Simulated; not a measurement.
**BNHO (quartet): wB97M-V, B2PLYP, RPA-PBE over vertical spin and charge gaps and displaced geometries, cc-pVDZ**

Aim: run BNHO (quartet) with these functionals over vertical spin and charge gaps and displaced geometries, and hold them against the top wave-function level at the same points.

Method: cc-pVDZ, all electrons in the functionals, frozen cores in the correlation of double hybrids and RPA; program: unnamed code, Gaussian basis.

The runs, in order: wB97M-V, B2PLYP, RPA-PBE, at charge 0, quartet; charge 0, doublet; charge 0, sextet; charge 1, triplet; charge 1, quintet; displaced geometry v1; displaced geometry v2.

31 further runs of the same task are left out: 6 for a known fault of the program, 12 that didn't finish, 13 set aside as unsound or not needed. Runs told in other sessions of the task aren't counted.

### 1 The geometry

The geometry is a PBE0/def2-TZVP stationary point (not a proven minimum).

4 atoms, charge 0, spin multiplicity 4.

Atoms are counted from 1 here; the program's logs count them from 0.

Bond lengths: B1–O2 1.297 Å, B1–N3 1.456 Å, N3–H4 1.024 Å. Angles: O2–B1–N3 104.2°, B1–N3–H4 125.7°.

No dispersion term is added; wB97M-V holds VV10 nonlocal correlation.

The geometry shown and the zero of energy belong to the point charge 0, quartet. The yardstick, UCCSD(T), and other wave-function levels (R restricted, U unrestricted, valence and pair active spaces) come from earlier runs.

### 2 wB97M-V, charge 0, quartet

Input file in.yaml:

```yaml
crystal:
  periodic: [false, false, false]
  atoms:
    - {symbol: B, position_ang: [0.000000, -0.641441, 0.112037]}
    - {symbol: O, position_ang: [0.000000, 0.293033, 1.012076]}
    - {symbol: N, position_ang: [0.000000, 0.081208, -1.152009]}
    - {symbol: H, position_ang: [0.000000, 1.100079, -1.258002]}
basis:
  gaussian: {orbitals: cc-pVDZ}
magnetization: {spin_polarized: true, initial_magnetization: 3}
hamiltonian: {xc: {name: wB97M-V}}
output: {orbitals: {seedname: orbitals}}
```

Run with:

```bash
$ dft run in.yaml --threads 1 --pin off --events-out ev --progress --plain --max-ram 2393MiB
```

What it wrote, cut to the lines that bear on the results:

```text
Functional definition: wB97M-V
  name "wB97M-V"
  cite "Mardirossian & Head-Gordon, J. Chem. Phys. 144, 214110 (2016) doi:10.1063/1.4952647"
  cite "Becke, J. Chem. Phys. 107, 8554 (1997) doi:10.1063/1.475007"
  cite "Vydrov & Van Voorhis, J. Chem. Phys. 133, 244103 (2010) doi:10.1063/1.3521275"
  # Of w^i u^j: cxij and so on, Table III.
[...]
  gx(w, u) = 1 - cx + cx01*u + cx10*w
  gss(w, u) = css00 + css04*u^4 + css10*w + css20*w^2 + css43*w^4*u^3
  gos(w, u) = cos00 + cos10*w + (cos20 + cos21*u)*w^2 + (cos60 + cos61*u)*w^6
[...]
      + integral(e_c_pw_mod_opposite_spin*gos(b97_w_opposite, b97_u_opposite)) + vv10(b, c)
442 factors; integrals over basis functions are off by at most 1.4e-3 eV
121 factors; integrals over basis functions are off by at most 6.9e-6 eV
[...]
mean field -4223.93427018 eV, -155.2267213437 hartree, gradient 5.7e-5 eV, S^2 3.766886; 3 other end points of the search recorded, 0 dependent functions left out
reference -4223.93429815 eV, -155.2267223716 hartree; 12, 9 occupied and 35, 38 virtual orbitals, 442 factors
Total energy: -4223.93429815 eV, -155.2267223716 hartree
```

It took 6.5 s on 1 thread of Arm Neoverse V1, shared host.

From the report: ⟨S²⟩ of the determinant 3.767 (pure quartet: 3.75).

### 3 wB97M-V, charge 0, doublet

in.yaml, as its differences from that of step 2:

```diff
@@ -9,4 +9,4 @@
   gaussian: {orbitals: cc-pVDZ}
-magnetization: {spin_polarized: true, initial_magnetization: 3}
+magnetization: {spin_polarized: true, initial_magnetization: 1}
 hamiltonian: {xc: {name: wB97M-V}}
-output: {orbitals: {seedname: orbitals}}
+output: {forces: true, orbitals: {seedname: orbitals}}
```

Same command.

What it wrote, cut to the lines that bear on the results:

```text
Functional definition: wB97M-V
  name "wB97M-V"
  cite "Mardirossian & Head-Gordon, J. Chem. Phys. 144, 214110 (2016) doi:10.1063/1.4952647"
  cite "Becke, J. Chem. Phys. 107, 8554 (1997) doi:10.1063/1.475007"
  cite "Vydrov & Van Voorhis, J. Chem. Phys. 133, 244103 (2010) doi:10.1063/1.3521275"
  # Of w^i u^j: cxij and so on, Table III.
[...]
  gx(w, u) = 1 - cx + cx01*u + cx10*w
  gss(w, u) = css00 + css04*u^4 + css10*w + css20*w^2 + css43*w^4*u^3
  gos(w, u) = cos00 + cos10*w + (cos20 + cos21*u)*w^2 + (cos60 + cos61*u)*w^6
[...]
      + integral(e_c_pw_mod_opposite_spin*gos(b97_w_opposite, b97_u_opposite)) + vv10(b, c)
442 factors; integrals over basis functions are off by at most 1.4e-3 eV
121 factors; integrals over basis functions are off by at most 6.9e-6 eV
[...]
mean field -4224.86723349 eV, -155.2610071128 hartree, gradient 9.9e-6 eV, S^2 0.754917; 4 other end points of the search recorded, 0 dependent functions left out
[...]
reference -4224.86726189 eV, -155.2610081565 hartree; 11, 10 occupied and 36, 37 virtual orbitals, 442 factors
Total energy: -4224.86726189 eV, -155.2610081565 hartree
Atom 0 at     0.000000    -0.641441     0.112037 Å, force    -0.000000     7.360621    -0.613261 eV/Å
Atom 1 at     0.000000     0.293033     1.012076 Å, force     0.000000    -4.220667     0.189906 eV/Å
Atom 2 at     0.000000     0.081208    -1.152009 Å, force     0.000000    -2.653364     0.680055 eV/Å
Atom 3 at     0.000000     1.100079    -1.258002 Å, force    -0.000000    -0.486590    -0.256701 eV/Å
Dipole moment:    -0.000000    -0.207157    -0.272616 e Å
```

It took 12 s on 1 thread of Arm Neoverse V1, shared host.

From the report: ⟨S²⟩ of the determinant 0.755 (pure doublet: 0.75).

From charge 0, quartet: -0.933 eV.

### 4 wB97M-V, charge 0, sextet

in.yaml, as its differences from that of step 3:

```diff
@@ -9,4 +9,4 @@
   gaussian: {orbitals: cc-pVDZ}
-magnetization: {spin_polarized: true, initial_magnetization: 1}
+magnetization: {spin_polarized: true, initial_magnetization: 5}
 hamiltonian: {xc: {name: wB97M-V}}
-output: {forces: true, orbitals: {seedname: orbitals}}
+output: {orbitals: {seedname: orbitals}}
```

Launched as before.

What it wrote, cut to the lines that bear on the results:

```text
Functional definition: wB97M-V
  name "wB97M-V"
  cite "Mardirossian & Head-Gordon, J. Chem. Phys. 144, 214110 (2016) doi:10.1063/1.4952647"
  cite "Becke, J. Chem. Phys. 107, 8554 (1997) doi:10.1063/1.475007"
  cite "Vydrov & Van Voorhis, J. Chem. Phys. 133, 244103 (2010) doi:10.1063/1.3521275"
  # Of w^i u^j: cxij and so on, Table III.
[...]
  gx(w, u) = 1 - cx + cx01*u + cx10*w
  gss(w, u) = css00 + css04*u^4 + css10*w + css20*w^2 + css43*w^4*u^3
  gos(w, u) = cos00 + cos10*w + (cos20 + cos21*u)*w^2 + (cos60 + cos61*u)*w^6
[...]
      + integral(e_c_pw_mod_opposite_spin*gos(b97_w_opposite, b97_u_opposite)) + vv10(b, c)
442 factors; integrals over basis functions are off by at most 1.4e-3 eV
121 factors; integrals over basis functions are off by at most 6.9e-6 eV
[...]
mean field -4216.47236204 eV, -154.9525012774 hartree, gradient 1.6e-5 eV, S^2 8.758281; 1 other end points of the search recorded, 0 dependent functions left out
reference -4216.47238921 eV, -154.9525022759 hartree; 13, 8 occupied and 34, 39 virtual orbitals, 442 factors
Total energy: -4216.47238921 eV, -154.9525022759 hartree
```

It took 8 s on 1 thread of Arm Neoverse V1, shared host.

From the report: ⟨S²⟩ of the determinant 8.758 (pure sextet: 8.75).

From charge 0, quartet: +7.462 eV.

### 5 wB97M-V, charge 1, triplet

in.yaml, as its differences from that of step 4:

```diff
@@ -9,4 +9,5 @@
   gaussian: {orbitals: cc-pVDZ}
-magnetization: {spin_polarized: true, initial_magnetization: 5}
+total_charge: 1
+magnetization: {spin_polarized: true, initial_magnetization: 2}
 hamiltonian: {xc: {name: wB97M-V}}
-output: {orbitals: {seedname: orbitals}}
+output: {forces: true, orbitals: {seedname: orbitals}}
```

The command is unchanged.

What it wrote, cut to the lines that bear on the results:

```text
Functional definition: wB97M-V
  name "wB97M-V"
  cite "Mardirossian & Head-Gordon, J. Chem. Phys. 144, 214110 (2016) doi:10.1063/1.4952647"
  cite "Becke, J. Chem. Phys. 107, 8554 (1997) doi:10.1063/1.475007"
  cite "Vydrov & Van Voorhis, J. Chem. Phys. 133, 244103 (2010) doi:10.1063/1.3521275"
  # Of w^i u^j: cxij and so on, Table III.
[...]
  gx(w, u) = 1 - cx + cx01*u + cx10*w
  gss(w, u) = css00 + css04*u^4 + css10*w + css20*w^2 + css43*w^4*u^3
  gos(w, u) = cos00 + cos10*w + (cos20 + cos21*u)*w^2 + (cos60 + cos61*u)*w^6
[...]
      + integral(e_c_pw_mod_opposite_spin*gos(b97_w_opposite, b97_u_opposite)) + vv10(b, c)
441 factors; integrals over basis functions are off by at most 1.4e-3 eV
121 factors; integrals over basis functions are off by at most 6.9e-6 eV
[...]
mean field -4215.17614622 eV, -154.9048662247 hartree, gradient 5.6e-5 eV, S^2 2.070425; 0 other end points of the search recorded, 0 dependent functions left out
[...]
reference -4215.17617341 eV, -154.9048672237 hartree; 11, 9 occupied and 36, 38 virtual orbitals, 441 factors
Total energy: -4215.17617341 eV, -154.9048672237 hartree
Atom 0 at     0.000000    -0.641441     0.112037 Å, force    -0.000000     5.800640     0.713690 eV/Å
Atom 1 at     0.000000     0.293033     1.012076 Å, force     0.000000    -3.987824    -1.160606 eV/Å
Atom 2 at     0.000000     0.081208    -1.152009 Å, force     0.000000    -2.346421     1.028625 eV/Å
Atom 3 at     0.000000     1.100079    -1.258002 Å, force    -0.000000     0.533605    -0.581709 eV/Å
Dipole moment:    -0.000000    -0.318078    -0.556469 e Å
```

It took 7.5 s on 1 thread of Arm Neoverse V1, shared host.

From the report: ⟨S²⟩ of the determinant 2.070 (pure triplet: 2.00).

From charge 0, quartet: +8.758 eV.

### 6 wB97M-V, charge 1, quintet

in.yaml, as its differences from that of step 5:

```diff
@@ -10,3 +10,3 @@
 total_charge: 1
-magnetization: {spin_polarized: true, initial_magnetization: 2}
+magnetization: {spin_polarized: true, initial_magnetization: 4}
 hamiltonian: {xc: {name: wB97M-V}}
```

Launched as before.

What it wrote, cut to the lines that bear on the results:

```text
Functional definition: wB97M-V
  name "wB97M-V"
  cite "Mardirossian & Head-Gordon, J. Chem. Phys. 144, 214110 (2016) doi:10.1063/1.4952647"
  cite "Becke, J. Chem. Phys. 107, 8554 (1997) doi:10.1063/1.475007"
  cite "Vydrov & Van Voorhis, J. Chem. Phys. 133, 244103 (2010) doi:10.1063/1.3521275"
  # Of w^i u^j: cxij and so on, Table III.
[...]
  gx(w, u) = 1 - cx + cx01*u + cx10*w
  gss(w, u) = css00 + css04*u^4 + css10*w + css20*w^2 + css43*w^4*u^3
  gos(w, u) = cos00 + cos10*w + (cos20 + cos21*u)*w^2 + (cos60 + cos61*u)*w^6
[...]
      + integral(e_c_pw_mod_opposite_spin*gos(b97_w_opposite, b97_u_opposite)) + vv10(b, c)
442 factors; integrals over basis functions are off by at most 1.4e-3 eV
121 factors; integrals over basis functions are off by at most 6.9e-6 eV
[...]
mean field -4211.93844406 eV, -154.7858828649 hartree, gradient 9.5e-6 eV, S^2 6.011898; 2 other end points of the search recorded, 0 dependent functions left out
[...]
reference -4211.93847028 eV, -154.7858838285 hartree; 12, 8 occupied and 35, 39 virtual orbitals, 442 factors
Total energy: -4211.93847028 eV, -154.7858838285 hartree
Atom 0 at     0.000000    -0.641441     0.112037 Å, force    -0.000000    -4.324143    -0.912328 eV/Å
Atom 1 at     0.000000     0.293033     1.012076 Å, force     0.000000     2.670729     3.377425 eV/Å
Atom 2 at     0.000000     0.081208    -1.152009 Å, force     0.000000     0.784892    -1.333448 eV/Å
Atom 3 at     0.000000     1.100079    -1.258002 Å, force    -0.000000     0.868522    -1.131648 eV/Å
Dipole moment:    -0.000000     0.142027    -0.595155 e Å
```

Run time: 14 s. Hardware: 1 thread of Arm Neoverse V1, shared host.

From the report: ⟨S²⟩ of the determinant 6.012 (pure quintet: 6.00).

From charge 0, quartet: +11.996 eV.

### 7 wB97M-V, displaced geometry v1

Input file in.yaml:

```yaml
crystal:
  periodic: [false, false, false]
  atoms:
    - {symbol: B, position_ang: [-0.014124, -0.649249, 0.134886]}
    - {symbol: O, position_ang: [-0.014957, 0.269083, 1.023772]}
    - {symbol: N, position_ang: [0.033007, 0.116568, -1.182926]}
    - {symbol: H, position_ang: [-0.069770, 1.072624, -1.259116]}
basis:
  gaussian: {orbitals: cc-pVDZ}
magnetization: {spin_polarized: true, initial_magnetization: 3}
hamiltonian: {xc: {name: wB97M-V}}
output: {orbitals: {seedname: orbitals}}
```

The command is unchanged.

What it wrote, cut to the lines that bear on the results:

```text
Functional definition: wB97M-V
  name "wB97M-V"
  cite "Mardirossian & Head-Gordon, J. Chem. Phys. 144, 214110 (2016) doi:10.1063/1.4952647"
  cite "Becke, J. Chem. Phys. 107, 8554 (1997) doi:10.1063/1.475007"
  cite "Vydrov & Van Voorhis, J. Chem. Phys. 133, 244103 (2010) doi:10.1063/1.3521275"
  # Of w^i u^j: cxij and so on, Table III.
[...]
  gx(w, u) = 1 - cx + cx01*u + cx10*w
  gss(w, u) = css00 + css04*u^4 + css10*w + css20*w^2 + css43*w^4*u^3
  gos(w, u) = cos00 + cos10*w + (cos20 + cos21*u)*w^2 + (cos60 + cos61*u)*w^6
[...]
      + integral(e_c_pw_mod_opposite_spin*gos(b97_w_opposite, b97_u_opposite)) + vv10(b, c)
442 factors; integrals over basis functions are off by at most 1.1e-3 eV
121 factors; integrals over basis functions are off by at most 6.4e-6 eV
[...]
mean field -4223.78099138 eV, -155.2210884516 hartree, gradient 3.2e-5 eV, S^2 3.764396; 2 other end points of the search recorded, 0 dependent functions left out
reference -4223.78101931 eV, -155.2210894779 hartree; 12, 9 occupied and 35, 38 virtual orbitals, 442 factors
Total energy: -4223.78101931 eV, -155.2210894779 hartree
```

Run time: 7 s. Hardware: 1 thread of Arm Neoverse V1, shared host.

From the report: ⟨S²⟩ of the determinant 3.764 (pure quartet: 3.75).

From charge 0, quartet: +0.153 eV.

### 8 wB97M-V, displaced geometry v2

Input file in.yaml:

```yaml
crystal:
  periodic: [false, false, false]
  atoms:
    - {symbol: B, position_ang: [0.092749, -0.634679, 0.105938]}
    - {symbol: O, position_ang: [-0.072125, 0.308169, 1.017570]}
    - {symbol: N, position_ang: [0.004495, 0.063920, -1.154695]}
    - {symbol: H, position_ang: [0.087604, 1.027522, -1.242474]}
basis:
  gaussian: {orbitals: cc-pVDZ}
magnetization: {spin_polarized: true, initial_magnetization: 3}
hamiltonian: {xc: {name: wB97M-V}}
output: {orbitals: {seedname: orbitals}}
```

Launched as before.

What it wrote, cut to the lines that bear on the results:

```text
Functional definition: wB97M-V
  name "wB97M-V"
  cite "Mardirossian & Head-Gordon, J. Chem. Phys. 144, 214110 (2016) doi:10.1063/1.4952647"
  cite "Becke, J. Chem. Phys. 107, 8554 (1997) doi:10.1063/1.475007"
  cite "Vydrov & Van Voorhis, J. Chem. Phys. 133, 244103 (2010) doi:10.1063/1.3521275"
  # Of w^i u^j: cxij and so on, Table III.
[...]
  gx(w, u) = 1 - cx + cx01*u + cx10*w
  gss(w, u) = css00 + css04*u^4 + css10*w + css20*w^2 + css43*w^4*u^3
  gos(w, u) = cos00 + cos10*w + (cos20 + cos21*u)*w^2 + (cos60 + cos61*u)*w^6
[...]
      + integral(e_c_pw_mod_opposite_spin*gos(b97_w_opposite, b97_u_opposite)) + vv10(b, c)
442 factors; integrals over basis functions are off by at most 1.1e-3 eV
121 factors; integrals over basis functions are off by at most 6.2e-6 eV
[...]
mean field -4223.79777974 eV, -155.2217054127 hartree, gradient 9.3e-6 eV, S^2 3.768036; 4 other end points of the search recorded, 0 dependent functions left out
reference -4223.79780739 eV, -155.2217064284 hartree; 12, 9 occupied and 35, 38 virtual orbitals, 442 factors
Total energy: -4223.79780739 eV, -155.2217064284 hartree
```

It took 8.5 s on 1 thread of Arm Neoverse V1, shared host.

From the report: ⟨S²⟩ of the determinant 3.768 (pure quartet: 3.75).

From charge 0, quartet: +0.136 eV.

### 9 B2PLYP, charge 0, quartet

Input file in.yaml:

```yaml
crystal:
  periodic: [false, false, false]
  atoms:
    - {symbol: B, position_ang: [0.000000, -0.641441, 0.112037]}
    - {symbol: O, position_ang: [0.000000, 0.293033, 1.012076]}
    - {symbol: N, position_ang: [0.000000, 0.081208, -1.152009]}
    - {symbol: H, position_ang: [0.000000, 1.100079, -1.258002]}
basis:
  gaussian: {orbitals: cc-pVDZ}
magnetization: {spin_polarized: true, initial_magnetization: 3}
hamiltonian: {xc: {name: B2PLYP}}
correlation: {electrons: outside_noble_gas}
```

The command is unchanged.

What it wrote, cut to the lines that bear on the results:

```text
Functional definition: B2PLYP
  name "B2PLYP"
  cite "Grimme, J. Chem. Phys. 124, 034108 (2006) doi:10.1063/1.2148954"
  cite "Becke, Phys. Rev. A 38, 3098 (1988) doi:10.1103/PhysRevA.38.3098"
  cite "Lee, Yang & Parr, Phys. Rev. B 37, 785 (1988) doi:10.1103/PhysRevB.37.785"
[...]
442 factors; integrals over basis functions are off by at most 1.4e-3 eV
[...]
mean field -4218.18092921 eV, -155.0152899628 hartree, gradient 6.0e-6 eV, S^2 3.776915; 4 other end points of the search recorded, 0 dependent functions left out
3 core orbitals not correlated: weight in the atoms' cores, before any rotation towards them, 1.000 or more for the frozen orbitals, at most 0.000 for the correlated occupied ones
reference -4218.18103545 eV, -155.0152938670 hartree; 9, 6 occupied and 35, 38 virtual orbitals, 442 factors
second order -12.67385797 eV of doubles, -0.00000000 eV of singles
Total energy: -4221.60297710 eV, -155.1410479033 hartree
```

Wall time 3.2 s (1 thread of Arm Neoverse V1, shared host).

From the report: ⟨S²⟩ of the determinant 3.777 (pure quartet: 3.75).

### 10 B2PLYP, charge 0, doublet

in.yaml, as its differences from that of step 9:

```diff
@@ -9,3 +9,3 @@
   gaussian: {orbitals: cc-pVDZ}
-magnetization: {spin_polarized: true, initial_magnetization: 3}
+magnetization: {spin_polarized: true, initial_magnetization: 1}
 hamiltonian: {xc: {name: B2PLYP}}
```

Same command.

What it wrote, cut to the lines that bear on the results:

```text
Functional definition: B2PLYP
  name "B2PLYP"
  cite "Grimme, J. Chem. Phys. 124, 034108 (2006) doi:10.1063/1.2148954"
  cite "Becke, Phys. Rev. A 38, 3098 (1988) doi:10.1103/PhysRevA.38.3098"
  cite "Lee, Yang & Parr, Phys. Rev. B 37, 785 (1988) doi:10.1103/PhysRevB.37.785"
[...]
442 factors; integrals over basis functions are off by at most 1.4e-3 eV
[...]
mean field -4218.66889764 eV, -155.0332224717 hartree, gradient 8.3e-7 eV, S^2 1.451015; 13 other end points of the search recorded, 0 dependent functions left out
3 core orbitals not correlated: weight in the atoms' cores, before any rotation towards them, 1.000 or more for the frozen orbitals, at most 0.000 for the correlated occupied ones
reference -4218.66900567 eV, -155.0332264417 hartree; 8, 7 occupied and 36, 37 virtual orbitals, 442 factors
second order -12.61958916 eV of doubles, -0.00000000 eV of singles
Total energy: -4222.07629474 eV, -155.1584420056 hartree
```

Wall time 15 s (1 thread of Arm Neoverse V1, shared host).

From the report: ⟨S²⟩ of the determinant 1.451 (pure doublet: 0.75). The determinant of B2PLYP (⟨S²⟩ 1.45) is far from a pure spin state, so its energy mixes those of several spin states; that is harmless only where they are near-degenerate.

From charge 0, quartet: -0.473 eV.

### 11 B2PLYP, charge 0, sextet

in.yaml, as its differences from that of step 10:

```diff
@@ -9,3 +9,3 @@
   gaussian: {orbitals: cc-pVDZ}
-magnetization: {spin_polarized: true, initial_magnetization: 1}
+magnetization: {spin_polarized: true, initial_magnetization: 5}
 hamiltonian: {xc: {name: B2PLYP}}
```

Same command.

What it wrote, cut to the lines that bear on the results:

```text
Functional definition: B2PLYP
  name "B2PLYP"
  cite "Grimme, J. Chem. Phys. 124, 034108 (2006) doi:10.1063/1.2148954"
  cite "Becke, Phys. Rev. A 38, 3098 (1988) doi:10.1103/PhysRevA.38.3098"
  cite "Lee, Yang & Parr, Phys. Rev. B 37, 785 (1988) doi:10.1103/PhysRevB.37.785"
[...]
442 factors; integrals over basis functions are off by at most 1.4e-3 eV
[...]
mean field -4211.55536652 eV, -154.7718050249 hartree, gradient 4.9e-6 eV, S^2 8.764796; 2 other end points of the search recorded, 0 dependent functions left out
3 core orbitals not correlated: weight in the atoms' cores, before any rotation towards them, 1.000 or more for the frozen orbitals, at most 0.000 for the correlated occupied ones
reference -4211.55548351 eV, -154.7718093243 hartree; 10, 5 occupied and 34, 39 virtual orbitals, 442 factors
second order -9.72015170 eV of doubles, -0.00000000 eV of singles
Total energy: -4214.17992447 eV, -154.8682557506 hartree
```

It took 2.3 s on 1 thread of Arm Neoverse V1, shared host.

From the report: ⟨S²⟩ of the determinant 8.765 (pure sextet: 8.75).

From charge 0, quartet: +7.423 eV.

### 12 B2PLYP, charge 1, triplet

in.yaml, as its differences from that of step 11:

```diff
@@ -9,3 +9,4 @@
   gaussian: {orbitals: cc-pVDZ}
-magnetization: {spin_polarized: true, initial_magnetization: 5}
+total_charge: 1
+magnetization: {spin_polarized: true, initial_magnetization: 2}
 hamiltonian: {xc: {name: B2PLYP}}
```

Same command.

What it wrote, cut to the lines that bear on the results:

```text
Functional definition: B2PLYP
  name "B2PLYP"
  cite "Grimme, J. Chem. Phys. 124, 034108 (2006) doi:10.1063/1.2148954"
  cite "Becke, Phys. Rev. A 38, 3098 (1988) doi:10.1103/PhysRevA.38.3098"
  cite "Lee, Yang & Parr, Phys. Rev. B 37, 785 (1988) doi:10.1103/PhysRevB.37.785"
[...]
441 factors; integrals over basis functions are off by at most 1.4e-3 eV
[...]
mean field -4209.31533240 eV, -154.6894852892 hartree, gradient 3.7e-6 eV, S^2 2.260108; 6 other end points of the search recorded, 0 dependent functions left out
3 core orbitals not correlated: weight in the atoms' cores, before any rotation towards them, 1.000 or more for the frozen orbitals, at most 0.000 for the correlated occupied ones
reference -4209.31543051 eV, -154.6894888947 hartree; 8, 6 occupied and 36, 38 virtual orbitals, 441 factors
second order -12.75929655 eV of doubles, -0.00000000 eV of singles
Total energy: -4212.76044058 eV, -154.8160906796 hartree
```

It took 3.9 s on 1 thread of Arm Neoverse V1, shared host.

From the report: ⟨S²⟩ of the determinant 2.260 (pure triplet: 2.00).

From charge 0, quartet: +8.843 eV.

(Continued in part 2 of 2.)
